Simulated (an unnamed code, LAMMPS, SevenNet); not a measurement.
Ladder of methods for the elastic constant C12 of hcp Zn

Reference value: 34.8 GPa (measured, 0 K, extrapolated to 0 K; zero-point effects included; as tabulated in Galib et al. (2023), arXiv:2209.08184).

### Question
What do Lennard-Jones jacobson2022, ReaxFF ZnOH, SevenNet-0, SevenNet-l3i5, LDA, PBE, PBEsol, r²SCAN give, and how far is each from the reference?

### Answer

```json
[
 {"level (code)": "Lennard-Jones jacobson2022 (LAMMPS)", "value (GPa)": "87.5", "cell (Å³/atom)": "14.86", "difference (%)": "+151"},
 {"level (code)": "ReaxFF ZnOH (LAMMPS)", "value (GPa)": "72.0", "cell (Å³/atom)": "14.69", "difference (%)": "+107"},
 {"level (code)": "SevenNet-0 (SevenNet)", "value (GPa)": "86.5", "cell (Å³/atom)": "15.47", "difference (%)": "+149"},
 {"level (code)": "SevenNet-l3i5 (SevenNet)", "value (GPa)": "73.8", "cell (Å³/atom)": "15.48", "difference (%)": "+112"},
 {"level (code)": "LDA (unnamed code)", "value (GPa)": "58.4", "cell (Å³/atom)": "13.62", "difference (%)": "+68"},
 {"level (code)": "PBE (unnamed code)", "value (GPa)": "39.0", "cell (Å³/atom)": "15.24", "difference (%)": "+12.1"},
 {"level (code)": "PBEsol (unnamed code)", "value (GPa)": "48.2", "cell (Å³/atom)": "14.22", "difference (%)": "+39"},
 {"level (code)": "r²SCAN (unnamed code)", "value (GPa)": "45.0", "cell (Å³/atom)": "14.47", "difference (%)": "+29"}
]
```

Leaving aside Lennard-Jones jacobson2022, ReaxFF ZnOH, which can be fitted to such values or carry a doubt: Closest of these to the reference: PBE (+12.1 %). SevenNet-0 (+149 %) lies farthest from it. No level tried lands within 10 %. All 6 levels lie above the reference. SevenNet-0 gave identical constants with clamped and with relaxed ions, so its value may lack the relaxation of the atoms inside the strained cell.

The reference is extrapolated to 0 K but still includes zero-point effects, while the calculations are for a static lattice, so the differences are not the levels' errors alone.  Each level is taken at its own relaxed cell. Cutoffs differ between the levels. The unnamed code's density-functional and Hartree–Fock values are scalar-relativistic unless marked +SOC, with PAW data made under PBE.

Empirical potentials (Lennard-Jones jacobson2022, ReaxFF ZnOH) are fitted to chosen data, which need not cover the solid at hand: agreement can be built in, and what lay outside the fit can be far off. Machine-learned potentials (SevenNet-0, SevenNet-l3i5) are trained on DFT data, which may include these solids.

Differences are worked out from the printed values.

The unnamed code is an electronic-structure program.
